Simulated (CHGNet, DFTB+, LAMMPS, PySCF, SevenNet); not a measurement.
## 3C-SiC, equilibrium lattice constant a

Reference value: 4.346 Å (measured, static lattice: zero-point anharmonic expansion removed, sources range from 4.341 to 4.348; as tabulated in Mejia-Rodriguez and Trickey (2018), arXiv:1807.09216).

```tsv
level (code)	value (Å)	error (%)
Tersoff SiC.tersoff (LAMMPS)	4.321	-0.58
Tersoff SiC_Erhart-Albe.tersoff (LAMMPS)	4.359	+0.30
DFTB cp2k-nonscc (DFTB+)	4.383	+0.85
CHGNet 0.3.0 (CHGNet)	4.378	+0.74
SevenNet-0 (SevenNet)	4.378	+0.74
PBE (PySCF)	4.369 ± 0.02	+0.53
Hartree–Fock (PySCF)	4.351 ± 0.02	+0.12
MP2 (PySCF)	4.333 ± 0.02	-0.30
```

Leaving aside Tersoff SiC.tersoff, Tersoff SiC_Erhart-Albe.tersoff, which can be fitted to such values or carry a doubt: Hartree–Fock (+0.12 %), MP2 (-0.30 %) and PBE (+0.53 %) can't be ranked among themselves, since each carries a bar of 0.02 Å. DFTB cp2k-nonscc (+0.85 %), CHGNet 0.3.0 and SevenNet-0 (both +0.74 %) have the largest printed misses, too close together to rank. Within 1 %: DFTB cp2k-nonscc, CHGNet 0.3.0, SevenNet-0, PBE, Hartree–Fock, MP2. The least costly first-principles kind among them: DFT without exact exchange (PBE).

A ± on a computed value is a rough bar: the spread of its extrapolation, a floor set from checks against published values, or a statistical error. DFTB cp2k-nonscc: this tight-binding set is not self-consistent in the charges.

Empirical potentials (Tersoff SiC.tersoff, Tersoff SiC_Erhart-Albe.tersoff) are fitted to chosen data, which need not cover the solid at hand: agreement can be built in, and what lay outside the fit can be far off. Machine-learned potentials (CHGNet 0.3.0, SevenNet-0) are trained on DFT data, which may include these solids.

Differences are worked out from the printed values.
